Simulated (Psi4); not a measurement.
**A workflow on NO2 (nitrogen dioxide)**

We compute a structure relaxation (U-r2SCAN/6-31G*), then vibrational wavenumbers of NO2 (nitrogen dioxide). 

Program for the calculation: Psi4 1.11.

**What was measured.**

From NIST CCCBDB, for the gas: dipole moment 0.32 D.

How close the calculation comes is told below.

## (1) Starting point

The species is NO2 (3 atoms), meant as a doublet with charge 0. As SMILES, `[O]N=O`. The shape is that of a PBE0-D4/def2-TZVP optimisation. The run starts from this shape.

Bond lengths: O1–N2 1.183 Å, N2–O3 1.183 Å. Angles: O1–N2–O3 134.8°.

## (2) A structure relaxation at U-r2SCAN/6-31G(d) (density fitting, Cartesian functions) (run 1)

no2.xyz

```xyz
3
NO2
O      0.209760    -1.082190     0.000620
N     -0.265470    -0.009110    -0.145890
O      0.055690     1.091300     0.145270
```

run.py

```python
import numpy as np
from ase.calculators.psi4 import Psi4
from ase.io import read
from ase.optimize import BFGS

mol = read('no2.xyz')
calc = Psi4(atoms=mol, method='r2scan', basis='6-31G*', memory='1600MB', num_threads=1, charge=0, multiplicity=2, label='calc', reference='uks')
mol.calc = calc

opt = BFGS(mol)
done = opt.run(fmax=0.02, steps=60)
print('converged:', done)
for s, p in zip(mol.symbols, mol.positions):
    print(f'{s:2s} {p[0]:12.6f} {p[1]:12.6f} {p[2]:12.6f}')
```

The run is started by

```bash
$ python run.py
```

calc.dat:

```text
[...]
  Running in c1 symmetry.
[...]
  Nuclear repulsion =   64.478579676452597
[...]
  Multiplicity = 2
[...]
  Nalpha       = 12
  Nbeta        = 11
[...]
    Number of basis functions: 45
[...]
   @DF-UKS iter   1:  -204.91702805233473   -1.70868e-01   9.79888e-03 ADIIS/DIIS
[...]
   @DF-UKS iter  12:  -204.98395777231929   -7.10543e-13   3.33252e-09 DIIS
[...]
   @S^2 Observed:                7.534886776E-01
[...]
    Orbital Energies [Eh]
    ---------------------
    Alpha Occupied:
       1A    -19.088121     2A    -19.088119     3A    -14.422679
       4A     -1.240100     5A     -1.095106     6A     -0.642508
       7A     -0.533377     8A     -0.531566     9A     -0.527722
      10A     -0.347948    11A     -0.339673    12A     -0.249117
    Alpha Virtual:
      13A     -0.121677    14A      0.178669    15A      0.353133
      16A      0.579092    17A      0.594202    18A      0.594637
      19A      0.624811    20A      0.794852    21A      0.827765
      22A      0.887893    23A      0.890065    24A      0.949205
      25A      0.955183    26A      1.270847    27A      1.350459
[...]
  @DF-UKS Final Energy:  -204.98395777231929
   => Energetics <=
    Nuclear Repulsion Energy =             64.4785796764525969
    One-Electron Energy =                -407.7453768499826197
    Two-Electron Energy =                 162.0971513313032233
    DFT Exchange-Correlation Energy =     -23.8143119300925221
    Empirical Dispersion Energy =           0.0000000000000000
    VV10 Nonlocal Energy =                  0.0000000000000000
    Total Energy =                       -204.9839577723192861
  UHF NO Occupations:
  HONO-2 :   10  A 1.9993456
  HONO-1 :   11  A 1.9992366
[...]
 Multipole Moments:
 ------------------------------------------------------------------------------------
     Multipole            Electronic (a.u.)      Nuclear  (a.u.)        Total (a.u.)
 ------------------------------------------------------------------------------------
 L = 1.  Multiply by 2.5417464519 to convert [e a0] to [Debye]
 Dipole X            :         -0.1035023            0.0020612           -0.1014411
 Dipole Y            :         -0.0035577            0.0000707           -0.0034870
 Dipole Z            :         -0.0568821            0.0011328           -0.0557493
 Magnitude           :                                                    0.1158035
[...]
  -Total Gradient:
     Atom            X                  Y                   Z
    ------   -----------------  -----------------  -----------------
       1        0.000183436925     0.000039282759     0.000104283022
       2        0.000308256748     0.000006642376     0.000168993555
       3        0.000189304992    -0.000022582664     0.000100975200
[...]
```

Standard output:

```text
Step     Time          Energy          fmax
BFGS:    0 hh:mm:ss    -5577.851864        1.992255
BFGS:    1 hh:mm:ss    -5577.878535        1.217028
BFGS:    2 hh:mm:ss    -5577.897557        0.106104
BFGS:    3 hh:mm:ss    -5577.897604        0.021746
BFGS:    4 hh:mm:ss    -5577.897604        0.018080
converged: True
O      0.216415    -1.097203     0.002673
N     -0.278434    -0.009555    -0.153015
O      0.060190     1.106695     0.149347
```

It took 17 s on 1 thread of Intel Xeon 6975P-C (Granite Rapids), shared host; peak memory 0.46 GiB.

Steps, from the record of the run:

```csv
step,energy from the first frame kept (eV),largest force (eV/Å)
0,0.0000,1.9922
1,-0.0267,1.2170
2,-0.0457,0.1061
3,-0.0457,0.0217
4,-0.0457,0.0181
```

After the run. Bond lengths: O1–N2 1.205 Å, N2–O3 1.205 Å. Angles: O1–N2–O3 133.5°.

## (3) The harmonic vibrations at U-r2SCAN/6-31G(d) (density fitting, Cartesian functions) (run 2)

no2.xyz

```xyz
3
NO2
O      0.216483    -1.097201     0.002711
N     -0.278366    -0.009552    -0.152977
O      0.060257     1.106698     0.149384
```

no2_ase.py

```python
import numpy as np
from ase.calculators.psi4 import Psi4
from ase.io import read
from ase.vibrations import Vibrations

atoms = read('no2.xyz')
calc = Psi4(atoms=atoms, method='r2scan', basis='6-31G*', memory='1600MB', num_threads=1, charge=0, multiplicity=2, label='psi4-calc', reference='uks')
atoms.calc = calc

vib = Vibrations(atoms, delta=0.02)
vib.run()
vib.summary()
```

The run is started by

```bash
$ python no2_ase.py
```

psi4-calc.dat:

```text
[...]
  Running in c1 symmetry.
[...]
  Nuclear repulsion =   64.363692909037056
[...]
  Multiplicity = 2
[...]
  Nalpha       = 12
  Nbeta        = 11
[...]
    Number of basis functions: 45
[...]
   @DF-UKS iter   1:  -204.91678848915876   -1.80181e-01   9.80969e-03 ADIIS/DIIS
[...]
   @DF-UKS iter  12:  -204.98392101280655   -1.22213e-12   7.93050e-09 DIIS
[...]
   @S^2 Observed:                7.535236157E-01
[...]
    Orbital Energies [Eh]
    ---------------------
    Alpha Occupied:
       1A    -19.089066     2A    -19.087839     3A    -14.422931
       4A     -1.238439     5A     -1.093267     6A     -0.643293
       7A     -0.533232     8A     -0.530562     9A     -0.526624
      10A     -0.347704    11A     -0.339301    12A     -0.250955
    Alpha Virtual:
      13A     -0.123072    14A      0.177080    15A      0.348239
      16A      0.579180    17A      0.593467    18A      0.594940
      19A      0.625222    20A      0.795574    21A      0.827353
      22A      0.888008    23A      0.888945    24A      0.948321
      25A      0.955880    26A      1.269112    27A      1.349298
[...]
  @DF-UKS Final Energy:  -204.98392101280655
   => Energetics <=
    Nuclear Repulsion Energy =             64.3636929090370558
    One-Electron Energy =                -407.5258546642700139
    Two-Electron Energy =                 161.9879900969927462
    DFT Exchange-Correlation Energy =     -23.8097493545663603
    Empirical Dispersion Energy =           0.0000000000000000
    VV10 Nonlocal Energy =                  0.0000000000000000
    Total Energy =                       -204.9839210128065474
  UHF NO Occupations:
  HONO-2 :   10  A 1.9993435
  HONO-1 :   11  A 1.9992199
[...]
 Multipole Moments:
 ------------------------------------------------------------------------------------
     Multipole            Electronic (a.u.)      Nuclear  (a.u.)        Total (a.u.)
 ------------------------------------------------------------------------------------
 L = 1.  Multiply by 2.5417464519 to convert [e a0] to [Debye]
 Dipole X            :         -0.1034174            0.0020612           -0.1013562
 Dipole Y            :         -0.0117664            0.0000707           -0.0116957
 Dipole Z            :         -0.0602697            0.0011822           -0.0590875
 Magnitude           :                                                    0.1179033
[...]
  -Total Gradient:
     Atom            X                  Y                   Z
    ------   -----------------  -----------------  -----------------
       1        0.001220431884    -0.000374445305     0.000651700439
       2       -0.003335311149    -0.005461161386    -0.002533240914
       3        0.002797856845     0.005821577991     0.002268925328
[...]
```

Standard output:

```text
---------------------
  #    meV     cm^-1
---------------------
  0    3.8i     30.6i
  1    2.7i     21.4i
  2    0.8i      6.8i
  3    0.6i      4.5i
  4    1.1       9.2
  5    2.5      20.0
  6   93.1     750.8
  7  173.1    1396.1
  8  214.0    1726.0
---------------------
Zero-point energy: 0.242 eV
```

Run time: 63 s. Hardware: 1 thread of Intel Xeon 6975P-C (Granite Rapids), shared host; peak memory 0.62 GiB.

## (4) What came out

```
                                                  quantity          value
           run 1, U-r2SCAN/6-31G*: total energy at the end  -204.98396 Eh
                     run 1, U-r2SCAN/6-31G*: dipole moment         0.29 D
run 1, U-r2SCAN/6-31G*: HOMO energy (highest over α and β)       -6.78 eV
 run 1, U-r2SCAN/6-31G*: LUMO energy (lowest over α and β)       -4.55 eV
                              run 1, U-r2SCAN/6-31G*: ⟨S²⟩          0.753
                              run 2, U-r2SCAN/6-31G*: ⟨S²⟩          0.754
```

The optimisation (run 1, U-r2SCAN/6-31G*) took 4 steps and changed the energy by -0.046 eV. Experiment gives 0.32 D for the dipole moment (NIST CCCBDB), so the computed value is 0.03 D (8 %) too low.
